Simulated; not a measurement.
In plane-wave PAW LDA, ZrS2 in the CdI2 type structure (P-3m1) relaxes to a = 3.596 Å, c = 5.653 Å. Zr has 6 nearest neighbours from 2.53 Å (octahedral); S has 3 nearest neighbours from 2.53 Å (trigonal pyramidal). Against the elements it lies at -1604 meV/atom, with no fitted shifts.

The Kohn–Sham gap is 0.47 eV (indirect). The valence maximum lies at Γ and the conduction minimum at L (3 equivalent valleys). Electrons at the band edge weigh 0.27, 0.55, 2.3 mₑ (principal values). The hole mass is 0.19, 21, 21 mₑ (principal values).

The bulk modulus is 32.2 GPa.

Measured, for comparison: gap (eV) 1.70 [fundamental, indirect; temperature not stated; as given in Miłosz Rybak, Tomasz Woźniak, Magdalena Birowska et al., Nanomaterials (2022), arXiv:2210.12074] against 0.47 (no spin–orbit coupling); a (Å) 3.662 [temperature not stated; as given in Torbjörn Björkman, The Journal of Chemical Physics (2014), arXiv:1406.2436] against 3.596; c (Å) 5.805 [temperature not stated; as given in Torbjörn Björkman, The Journal of Chemical Physics (2014), arXiv:1406.2436] against 5.653. The calculation is for a static lattice.

The cell was relaxed with LDA under the symmetry of its start. The run is not spin-polarised. A crystal of weakly bound layers computed without a dispersion correction: the cell and the soft elastic constants depend strongly on that. The references are the lowest solids computed at this level, not always the standard phases. Scalar-relativistic: spin–orbit coupling is off unless named, which matters more the heavier the elements.

Potentials: the later of the program's two PAW sets.
